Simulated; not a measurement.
# AlBH (doublet): SPW92, PBE over a scan of the distance Al2–H3, 6-31G

Aim: run AlBH (doublet) with these functionals over a scan of the distance Al2–H3, and hold them against the top wave-function level at the same points.

Program: an electronic-structure code, Gaussian basis. Level of theory: 6-31G, all electrons in the functionals. These are calculated values, not measurements.

To be run: SPW92, PBE, at 1.305 Å; 1.435 Å; 1.601 Å; 1.792 Å; 1.994 Å; 2.161 Å; 2.606 Å; 3.019 Å; 3.467 Å; 4.336 Å; 5.429 Å.

22 further runs of the same task are left out: 4 for a known fault of the program, 13 that didn't finish, 5 set aside as unsound or not needed.

### 1 The geometry

The geometry derives from a PBE0/def2-TZVP stationary point (not a proven minimum). One bond is set to the value named and the two fragments are kept rigid.

3 atoms, charge 0, spin multiplicity 2.

Atoms are counted from 1 here; the program's logs count them from 0.

Bond lengths: B1–Al2 2.077 Å, Al2–H3 1.601 Å. Angles: B1–Al2–H3 125.0°.

No dispersion term is added.

The geometry shown and the zero of energy belong to the point 1.601 Å. The yardstick, FCI, and other wave-function levels (R restricted, U unrestricted, valence and pair active spaces) come from earlier runs.

### 2 SPW92, 1.305 Å

The input, in.yaml:

```yaml
crystal:
  periodic: [false, false, false]
  atoms:
    - {symbol: B, position_ang: [0.000000, -0.144564, 1.510823]}
    - {symbol: Al, position_ang: [0.000000, 0.091041, -0.552426]}
    - {symbol: H, position_ang: [0.000000, -0.886501, -1.416970]}
basis:
  gaussian: {orbitals: 6-31G}
magnetization: {spin_polarized: true, initial_magnetization: 1}
hamiltonian: {xc: {name: SPW92}}
```

Command:

```bash
> dft run in.yaml --threads 1 --pin off --events-out ev --progress --plain --max-ram 2393MiB
```

Log:

```text
Functional definition: SPW92
  name "SPW92"
  cite "Dirac, Proc. Camb. Phil. Soc. 26, 376 (1930) doi:10.1017/S0305004100016108"
  cite "Slater, Phys. Rev. 81, 385 (1951) doi:10.1103/PhysRev.81.385"
  cite "Perdew & Wang, Phys. Rev. B 45, 13244 (1992) doi:10.1103/PhysRevB.45.13244"
  exchange = slater_x
  correlation = pw_c
296 factors; integrals over basis functions are off by at most 1.2e-4 eV
mean field evaluation 1: about -7243.4619 eV, gradient 1.2e1 eV
mean field evaluation 2: about -7230.7936 eV, gradient 2.8e1 eV
mean field evaluation 4: about -7244.8322 eV, gradient 1.6e0 eV
mean field evaluation 8: about -7244.9233 eV, gradient 3.5e-1 eV
mean field evaluation 16: about -7244.9680 eV, gradient 7.2e-3 eV
mean field evaluation 32: about -7243.4194 eV, gradient 1.2e1 eV
mean field evaluation 64: about -7244.9680 eV, gradient 1.3e-2 eV
mean field evaluation 96: about -7244.0720 eV, gradient 6.5e0 eV
mean field evaluation 128: about -7244.8011 eV, gradient 2.6e-1 eV
mean field evaluation 160: about -7242.4581 eV, gradient 7.1e0 eV
mean field -7244.96801918 eV, -266.2476638892 hartree, gradient 5.6e-6 eV, S^2 1.254114; 14 other end points of the search recorded, 0 dependent functions left out
reference -7244.96804970 eV, -266.2476650107 hartree; 10, 9 occupied and 14, 15 virtual orbitals, 296 factors
Total energy: -7244.96804970 eV, -266.2476650107 hartree
```

It took 2.1 s on 1 thread of Arm Neoverse V2, shared host.

From the report: ⟨S²⟩ of the determinant 1.254 (pure doublet: 0.75). The determinant is far from a pure spin state, so its energy mixes those of several spin states (harmless only where they are near-degenerate, as at dissociation).

### 3 SPW92, 1.435 Å

The input, in.yaml:

```yaml
crystal:
  periodic: [false, false, false]
  atoms:
    - {symbol: B, position_ang: [0.000000, -0.142034, 1.513061]}
    - {symbol: Al, position_ang: [0.000000, 0.093571, -0.550188]}
    - {symbol: H, position_ang: [0.000000, -0.981351, -1.500856]}
basis:
  gaussian: {orbitals: 6-31G}
magnetization: {spin_polarized: true, initial_magnetization: 1}
hamiltonian: {xc: {name: SPW92}}
```

Launched as before.

Log, cut to the lines that bear on the results:

```text
Functional definition: SPW92
  name "SPW92"
  cite "Dirac, Proc. Camb. Phil. Soc. 26, 376 (1930) doi:10.1017/S0305004100016108"
  cite "Slater, Phys. Rev. 81, 385 (1951) doi:10.1103/PhysRev.81.385"
  cite "Perdew & Wang, Phys. Rev. B 45, 13244 (1992) doi:10.1103/PhysRevB.45.13244"
[...]
296 factors; integrals over basis functions are off by at most 1.3e-4 eV
[...]
mean field -7245.65191516 eV, -266.2727966029 hartree, gradient 7.4e-7 eV, S^2 1.211172; 13 other end points of the search recorded, 0 dependent functions left out
reference -7245.65194592 eV, -266.2727977334 hartree; 10, 9 occupied and 14, 15 virtual orbitals, 296 factors
Total energy: -7245.65194592 eV, -266.2727977334 hartree
```

Run time: 1.9 s. Hardware: 1 thread of Arm Neoverse V2, shared host.

From the report: ⟨S²⟩ of the determinant 1.211 (pure doublet: 0.75).

### 4 SPW92, 1.601 Å

The input, in.yaml:

```yaml
crystal:
  periodic: [false, false, false]
  atoms:
    - {symbol: B, position_ang: [0.000000, -0.138799, 1.515922]}
    - {symbol: Al, position_ang: [0.000000, 0.096806, -0.547327]}
    - {symbol: H, position_ang: [0.000000, -1.102664, -1.608146]}
basis:
  gaussian: {orbitals: 6-31G}
magnetization: {spin_polarized: true, initial_magnetization: 1}
hamiltonian: {xc: {name: SPW92}}
```

Launched as before.

Log, cut to the lines that bear on the results:

```text
Functional definition: SPW92
  name "SPW92"
  cite "Dirac, Proc. Camb. Phil. Soc. 26, 376 (1930) doi:10.1017/S0305004100016108"
  cite "Slater, Phys. Rev. 81, 385 (1951) doi:10.1103/PhysRev.81.385"
  cite "Perdew & Wang, Phys. Rev. B 45, 13244 (1992) doi:10.1103/PhysRevB.45.13244"
[...]
296 factors; integrals over basis functions are off by at most 1.5e-4 eV
[...]
mean field -7245.95628421 eV, -266.2839819591 hartree, gradient 5.1e-6 eV, S^2 1.156218; 12 other end points of the search recorded, 0 dependent functions left out
reference -7245.95631545 eV, -266.2839831072 hartree; 10, 9 occupied and 14, 15 virtual orbitals, 296 factors
Total energy: -7245.95631545 eV, -266.2839831072 hartree
```

Run time: 2.5 s. Hardware: 1 thread of Arm Neoverse V2, shared host.

From the report: ⟨S²⟩ of the determinant 1.156 (pure doublet: 0.75).

### 5 SPW92, 1.792 Å

The input, in.yaml:

```yaml
crystal:
  periodic: [false, false, false]
  atoms:
    - {symbol: B, position_ang: [0.000000, -0.135088, 1.519205]}
    - {symbol: Al, position_ang: [0.000000, 0.100517, -0.544044]}
    - {symbol: H, position_ang: [0.000000, -1.241824, -1.731219]}
basis:
  gaussian: {orbitals: 6-31G}
magnetization: {spin_polarized: true, initial_magnetization: 1}
hamiltonian: {xc: {name: SPW92}}
```

Same command.

Log, cut to the lines that bear on the results:

```text
Functional definition: SPW92
  name "SPW92"
  cite "Dirac, Proc. Camb. Phil. Soc. 26, 376 (1930) doi:10.1017/S0305004100016108"
  cite "Slater, Phys. Rev. 81, 385 (1951) doi:10.1103/PhysRev.81.385"
  cite "Perdew & Wang, Phys. Rev. B 45, 13244 (1992) doi:10.1103/PhysRevB.45.13244"
[...]
296 factors; integrals over basis functions are off by at most 1.5e-4 eV
[...]
mean field -7245.87691558 eV, -266.2810652159 hartree, gradient 6.1e-6 eV, S^2 1.094833; 11 other end points of the search recorded, 0 dependent functions left out
reference -7245.87694712 eV, -266.2810663749 hartree; 10, 9 occupied and 14, 15 virtual orbitals, 296 factors
Total energy: -7245.87694712 eV, -266.2810663749 hartree
```

Wall time 2.1 s (1 thread of Arm Neoverse V2, shared host).

From the report: ⟨S²⟩ of the determinant 1.095 (pure doublet: 0.75).

From 1.601 Å: +1.8 kcal/mol.

### 6 SPW92, 1.994 Å

The input, in.yaml:

```yaml
crystal:
  periodic: [false, false, false]
  atoms:
    - {symbol: B, position_ang: [0.000000, -0.131157, 1.522681]}
    - {symbol: Al, position_ang: [0.000000, 0.104448, -0.540568]}
    - {symbol: H, position_ang: [0.000000, -1.389206, -1.861565]}
basis:
  gaussian: {orbitals: 6-31G}
magnetization: {spin_polarized: true, initial_magnetization: 1}
hamiltonian: {xc: {name: SPW92}}
```

Same command.

Log, cut to the lines that bear on the results:

```text
Functional definition: SPW92
  name "SPW92"
  cite "Dirac, Proc. Camb. Phil. Soc. 26, 376 (1930) doi:10.1017/S0305004100016108"
  cite "Slater, Phys. Rev. 81, 385 (1951) doi:10.1103/PhysRev.81.385"
  cite "Perdew & Wang, Phys. Rev. B 45, 13244 (1992) doi:10.1103/PhysRevB.45.13244"
[...]
296 factors; integrals over basis functions are off by at most 1.3e-4 eV
[...]
mean field -7245.56093069 eV, -266.2694529852 hartree, gradient 7.1e-6 eV, S^2 1.034310; 11 other end points of the search recorded, 0 dependent functions left out
reference -7245.56096270 eV, -266.2694541615 hartree; 10, 9 occupied and 14, 15 virtual orbitals, 296 factors
Total energy: -7245.56096270 eV, -266.2694541615 hartree
```

Run time: 1.8 s. Hardware: 1 thread of Arm Neoverse V2, shared host.

From the report: ⟨S²⟩ of the determinant 1.034 (pure doublet: 0.75).

From 1.601 Å: +9.1 kcal/mol.

### 7 SPW92, 2.161 Å

The input, in.yaml:

```yaml
crystal:
  periodic: [false, false, false]
  atoms:
    - {symbol: B, position_ang: [0.000000, -0.127907, 1.525555]}
    - {symbol: Al, position_ang: [0.000000, 0.107698, -0.537694]}
    - {symbol: H, position_ang: [0.000000, -1.511052, -1.969326]}
basis:
  gaussian: {orbitals: 6-31G}
magnetization: {spin_polarized: true, initial_magnetization: 1}
hamiltonian: {xc: {name: SPW92}}
```

The command is unchanged.

Log, cut to the lines that bear on the results:

```text
Functional definition: SPW92
  name "SPW92"
  cite "Dirac, Proc. Camb. Phil. Soc. 26, 376 (1930) doi:10.1017/S0305004100016108"
  cite "Slater, Phys. Rev. 81, 385 (1951) doi:10.1103/PhysRev.81.385"
  cite "Perdew & Wang, Phys. Rev. B 45, 13244 (1992) doi:10.1103/PhysRevB.45.13244"
[...]
296 factors; integrals over basis functions are off by at most 1.2e-4 eV
[...]
mean field -7245.23061701 eV, -266.2573141813 hartree, gradient 8.2e-6 eV, S^2 0.989406; 13 other end points of the search recorded, 0 dependent functions left out
reference -7245.23064926 eV, -266.2573153667 hartree; 10, 9 occupied and 14, 15 virtual orbitals, 296 factors
Total energy: -7245.23064926 eV, -266.2573153667 hartree
```

Run time: 2 s. Hardware: 1 thread of Arm Neoverse V2, shared host.

From the report: ⟨S²⟩ of the determinant 0.989 (pure doublet: 0.75).

From 1.601 Å: +16.7 kcal/mol.

### 8 SPW92, 2.606 Å

The input, in.yaml:

```yaml
crystal:
  periodic: [false, false, false]
  atoms:
    - {symbol: B, position_ang: [0.000000, -0.119248, 1.533213]}
    - {symbol: Al, position_ang: [0.000000, 0.116357, -0.530036]}
    - {symbol: H, position_ang: [0.000000, -1.835730, -2.256474]}
basis:
  gaussian: {orbitals: 6-31G}
magnetization: {spin_polarized: true, initial_magnetization: 1}
hamiltonian: {xc: {name: SPW92}}
```

Same command.

Log, cut to the lines that bear on the results:

```text
Functional definition: SPW92
  name "SPW92"
  cite "Dirac, Proc. Camb. Phil. Soc. 26, 376 (1930) doi:10.1017/S0305004100016108"
  cite "Slater, Phys. Rev. 81, 385 (1951) doi:10.1103/PhysRev.81.385"
  cite "Perdew & Wang, Phys. Rev. B 45, 13244 (1992) doi:10.1103/PhysRevB.45.13244"
[...]
296 factors; integrals over basis functions are off by at most 1.6e-4 eV
[...]
mean field -7244.35994550 eV, -266.2253175937 hartree, gradient 3.7e-6 eV, S^2 0.906026; 11 other end points of the search recorded, 0 dependent functions left out
reference -7244.35997761 eV, -266.2253187737 hartree; 10, 9 occupied and 14, 15 virtual orbitals, 296 factors
Total energy: -7244.35997761 eV, -266.2253187737 hartree
```

Wall time 2.1 s (1 thread of Arm Neoverse V2, shared host).

From the report: ⟨S²⟩ of the determinant 0.906 (pure doublet: 0.75).

From 1.601 Å: +36.8 kcal/mol.

### 9 SPW92, 3.019 Å

The input, in.yaml:

```yaml
crystal:
  periodic: [false, false, false]
  atoms:
    - {symbol: B, position_ang: [0.000000, -0.111211, 1.540321]}
    - {symbol: Al, position_ang: [0.000000, 0.124394, -0.522928]}
    - {symbol: H, position_ang: [0.000000, -2.137061, -2.522974]}
basis:
  gaussian: {orbitals: 6-31G}
magnetization: {spin_polarized: true, initial_magnetization: 1}
hamiltonian: {xc: {name: SPW92}}
```

Same command.

Log, cut to the lines that bear on the results:

```text
Functional definition: SPW92
  name "SPW92"
  cite "Dirac, Proc. Camb. Phil. Soc. 26, 376 (1930) doi:10.1017/S0305004100016108"
  cite "Slater, Phys. Rev. 81, 385 (1951) doi:10.1103/PhysRev.81.385"
  cite "Perdew & Wang, Phys. Rev. B 45, 13244 (1992) doi:10.1103/PhysRevB.45.13244"
[...]
296 factors; integrals over basis functions are off by at most 1.8e-4 eV
[...]
mean field -7243.88163511 eV, -266.2077400110 hartree, gradient 1.1e-5 eV, S^2 1.398135; 16 other end points of the search recorded, 0 dependent functions left out
reference -7243.88166704 eV, -266.2077411845 hartree; 10, 9 occupied and 14, 15 virtual orbitals, 296 factors
Total energy: -7243.88166704 eV, -266.2077411845 hartree
```

Wall time 2.1 s (1 thread of Arm Neoverse V2, shared host).

From the report: ⟨S²⟩ of the determinant 1.398 (pure doublet: 0.75). The determinant is far from a pure spin state, so its energy mixes those of several spin states (harmless only where they are near-degenerate, as at dissociation).

From 1.601 Å: +47.8 kcal/mol.

### 10 SPW92, 3.467 Å

The input, in.yaml:

```yaml
crystal:
  periodic: [false, false, false]
  atoms:
    - {symbol: B, position_ang: [0.000000, -0.102494, 1.548031]}
    - {symbol: Al, position_ang: [0.000000, 0.133111, -0.515218]}
    - {symbol: H, position_ang: [0.000000, -2.463929, -2.812057]}
basis:
  gaussian: {orbitals: 6-31G}
magnetization: {spin_polarized: true, initial_magnetization: 1}
hamiltonian: {xc: {name: SPW92}}
```

Same command.

Log, cut to the lines that bear on the results:

```text
Functional definition: SPW92
  name "SPW92"
  cite "Dirac, Proc. Camb. Phil. Soc. 26, 376 (1930) doi:10.1017/S0305004100016108"
  cite "Slater, Phys. Rev. 81, 385 (1951) doi:10.1103/PhysRev.81.385"
  cite "Perdew & Wang, Phys. Rev. B 45, 13244 (1992) doi:10.1103/PhysRevB.45.13244"
[...]
297 factors; integrals over basis functions are off by at most 1.9e-4 eV
[...]
mean field -7243.66379588 eV, -266.1997345669 hartree, gradient 1.4e-6 eV, S^2 1.646789; 16 other end points of the search recorded, 0 dependent functions left out
reference -7243.66382799 eV, -266.1997357469 hartree; 10, 9 occupied and 14, 15 virtual orbitals, 297 factors
Total energy: -7243.66382799 eV, -266.1997357469 hartree
```

Run time: 1.8 s. Hardware: 1 thread of Arm Neoverse V2, shared host.

From the report: ⟨S²⟩ of the determinant 1.647 (pure doublet: 0.75). The determinant is far from a pure spin state, so its energy mixes those of several spin states (harmless only where they are near-degenerate, as at dissociation).

From 1.601 Å: +52.9 kcal/mol.

### 11 SPW92, 4.336 Å

The input, in.yaml:

```yaml
crystal:
  periodic: [false, false, false]
  atoms:
    - {symbol: B, position_ang: [0.000000, -0.085584, 1.562986]}
    - {symbol: Al, position_ang: [0.000000, 0.150021, -0.500263]}
    - {symbol: H, position_ang: [0.000000, -3.097964, -3.372802]}
basis:
  gaussian: {orbitals: 6-31G}
magnetization: {spin_polarized: true, initial_magnetization: 1}
hamiltonian: {xc: {name: SPW92}}
```

Same command.

Log, cut to the lines that bear on the results:

```text
Functional definition: SPW92
  name "SPW92"
  cite "Dirac, Proc. Camb. Phil. Soc. 26, 376 (1930) doi:10.1017/S0305004100016108"
  cite "Slater, Phys. Rev. 81, 385 (1951) doi:10.1103/PhysRev.81.385"
  cite "Perdew & Wang, Phys. Rev. B 45, 13244 (1992) doi:10.1103/PhysRevB.45.13244"
[...]
297 factors; integrals over basis functions are off by at most 1.2e-4 eV
[...]
mean field -7243.54596163 eV, -266.1954042382 hartree, gradient 1.5e-5 eV, S^2 1.775188; 13 other end points of the search recorded, 0 dependent functions left out
reference -7243.54599516 eV, -266.1954054702 hartree; 10, 9 occupied and 14, 15 virtual orbitals, 297 factors
Total energy: -7243.54599516 eV, -266.1954054702 hartree
```

Run time: 1.8 s. Hardware: 1 thread of Arm Neoverse V2, shared host.

From the report: ⟨S²⟩ of the determinant 1.775 (pure doublet: 0.75). The determinant is far from a pure spin state, so its energy mixes those of several spin states (harmless only where they are near-degenerate, as at dissociation).

From 1.601 Å: +55.6 kcal/mol.

### 12 SPW92, 5.429 Å

The input, in.yaml:

```yaml
crystal:
  periodic: [false, false, false]
  atoms:
    - {symbol: B, position_ang: [0.000000, -0.064315, 1.581796]}
    - {symbol: Al, position_ang: [0.000000, 0.171290, -0.481453]}
    - {symbol: H, position_ang: [0.000000, -3.895434, -4.078089]}
basis:
  gaussian: {orbitals: 6-31G}
magnetization: {spin_polarized: true, initial_magnetization: 1}
hamiltonian: {xc: {name: SPW92}}
```

The command is unchanged.

Log, cut to the lines that bear on the results:

```text
Functional definition: SPW92
  name "SPW92"
  cite "Dirac, Proc. Camb. Phil. Soc. 26, 376 (1930) doi:10.1017/S0305004100016108"
  cite "Slater, Phys. Rev. 81, 385 (1951) doi:10.1103/PhysRev.81.385"
  cite "Perdew & Wang, Phys. Rev. B 45, 13244 (1992) doi:10.1103/PhysRevB.45.13244"
[...]
296 factors; integrals over basis functions are off by at most 1.6e-4 eV
[...]
mean field -7243.51844656 eV, -266.1943930779 hartree, gradient 3.4e-6 eV, S^2 1.787480; 14 other end points of the search recorded, 0 dependent functions left out
reference -7243.51848301 eV, -266.1943944176 hartree; 10, 9 occupied and 14, 15 virtual orbitals, 296 factors
Total energy: -7243.51848301 eV, -266.1943944176 hartree
```

Wall time 1.6 s (1 thread of Arm Neoverse V2, shared host).

From the report: ⟨S²⟩ of the determinant 1.787 (pure doublet: 0.75). The determinant is far from a pure spin state, so its energy mixes those of several spin states (harmless only where they are near-degenerate, as at dissociation).

From 1.601 Å: +56.2 kcal/mol.

### 13 PBE, 1.305 Å

The input, in.yaml:

```yaml
crystal:
  periodic: [false, false, false]
  atoms:
    - {symbol: B, position_ang: [0.000000, -0.144564, 1.510823]}
    - {symbol: Al, position_ang: [0.000000, 0.091041, -0.552426]}
    - {symbol: H, position_ang: [0.000000, -0.886501, -1.416970]}
basis:
  gaussian: {orbitals: 6-31G}
magnetization: {spin_polarized: true, initial_magnetization: 1}
hamiltonian: {xc: {name: PBE}}
output: {orbitals: {seedname: orbitals}}
```

Launched as before.

Log, cut to the lines that bear on the results:

```text
Functional definition: PBE
  name "PBE"
  cite "Perdew, Burke & Ernzerhof, Phys. Rev. Lett. 77, 3865 (1996) doi:10.1103/PhysRevLett.77.3865"
  parent pbe
[...]
296 factors; integrals over basis functions are off by at most 1.2e-4 eV
[...]
mean field -7277.12497041 eV, -267.4294100500 hartree, gradient 5.9e-6 eV, S^2 1.379139; 13 other end points of the search recorded, 0 dependent functions left out
reference -7277.12500576 eV, -267.4294113492 hartree; 10, 9 occupied and 14, 15 virtual orbitals, 296 factors
Total energy: -7277.12500576 eV, -267.4294113492 hartree
```

Run time: 3.6 s. Hardware: 1 thread of Arm Neoverse V2, shared host.

From the report: ⟨S²⟩ of the determinant 1.379 (pure doublet: 0.75). The determinant is far from a pure spin state, so its energy mixes those of several spin states (harmless only where they are near-degenerate, as at dissociation).

### 14 PBE, 1.435 Å

The input, in.yaml:

```yaml
crystal:
  periodic: [false, false, false]
  atoms:
    - {symbol: B, position_ang: [0.000000, -0.142034, 1.513061]}
    - {symbol: Al, position_ang: [0.000000, 0.093571, -0.550188]}
    - {symbol: H, position_ang: [0.000000, -0.981351, -1.500856]}
basis:
  gaussian: {orbitals: 6-31G}
magnetization: {spin_polarized: true, initial_magnetization: 1}
hamiltonian: {xc: {name: PBE}}
output: {orbitals: {seedname: orbitals}}
```

The command is unchanged.

Log, cut to the lines that bear on the results:

```text
Functional definition: PBE
  name "PBE"
  cite "Perdew, Burke & Ernzerhof, Phys. Rev. Lett. 77, 3865 (1996) doi:10.1103/PhysRevLett.77.3865"
  parent pbe
[...]
296 factors; integrals over basis functions are off by at most 1.3e-4 eV
[...]
mean field -7277.80563365 eV, -267.4544239627 hartree, gradient 3.9e-6 eV, S^2 1.347520; 14 other end points of the search recorded, 0 dependent functions left out
reference -7277.80566925 eV, -267.4544252711 hartree; 10, 9 occupied and 14, 15 virtual orbitals, 296 factors
Total energy: -7277.80566925 eV, -267.4544252711 hartree
```

It took 4 s on 1 thread of Arm Neoverse V2, shared host.

From the report: ⟨S²⟩ of the determinant 1.348 (pure doublet: 0.75). The determinant is far from a pure spin state, so its energy mixes those of several spin states (harmless only where they are near-degenerate, as at dissociation).

### 15 PBE, 1.601 Å

The input, in.yaml:

```yaml
crystal:
  periodic: [false, false, false]
  atoms:
    - {symbol: B, position_ang: [0.000000, -0.138799, 1.515922]}
    - {symbol: Al, position_ang: [0.000000, 0.096806, -0.547327]}
    - {symbol: H, position_ang: [0.000000, -1.102664, -1.608146]}
basis:
  gaussian: {orbitals: 6-31G}
magnetization: {spin_polarized: true, initial_magnetization: 1}
hamiltonian: {xc: {name: PBE}}
output: {orbitals: {seedname: orbitals}}
```

Launched as before.

Log, cut to the lines that bear on the results:

```text
Functional definition: PBE
  name "PBE"
  cite "Perdew, Burke & Ernzerhof, Phys. Rev. Lett. 77, 3865 (1996) doi:10.1103/PhysRevLett.77.3865"
  parent pbe
[...]
296 factors; integrals over basis functions are off by at most 1.5e-4 eV
[...]
mean field -7278.10382265 eV, -267.4653822066 hartree, gradient 7.2e-7 eV, S^2 1.306331; 15 other end points of the search recorded, 0 dependent functions left out
reference -7278.10385852 eV, -267.4653835245 hartree; 10, 9 occupied and 14, 15 virtual orbitals, 296 factors
Total energy: -7278.10385852 eV, -267.4653835245 hartree
```

Run time: 3.9 s. Hardware: 1 thread of Arm Neoverse V2, shared host.

From the report: ⟨S²⟩ of the determinant 1.306 (pure doublet: 0.75). The determinant is far from a pure spin state, so its energy mixes those of several spin states (harmless only where they are near-degenerate, as at dissociation).

(Continued in part 2 of 2.)
